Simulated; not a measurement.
# Bulk modulus B0 of skutterudite CoSb3: levels of theory against measurement

Reference value: 95 ± 5 GPa (measured, room temperature, not corrected to a static lattice, our sources range from 85.0 to 95.0; as tabulated in Alexeev et al. (2016), arXiv:1601.07731).

### Question
Put these levels in order of the bulk modulus B0 that they give for skutterudite CoSb3, smallest first: LDA, PBE, PBEsol.

### Answer
PBE (84.7 GPa), PBEsol (96.8 GPa), LDA (103 GPa)

Unless a cell is named, each level is at its own relaxed cell (LDA 22.14, PBE 23.68, PBEsol 22.67 Å³/atom).

Differences against the reference: LDA +8.4 %, PBE -10.8 %, PBEsol +1.9 %.

The measured value isn't corrected to a static lattice, so vibrations enter the comparison. A static lattice is as a rule stiffer than a warm one, by over a tenth in soft solids. The crystal itself was run without spin with PBEsol, PBE, LDA; a magnetic state was not tried in these runs. Each level is taken at its own relaxed cell. The program's density-functional and Hartree–Fock values are scalar-relativistic unless marked +SOC, with PAW data made under PBE.

Differences are worked out from the printed values.
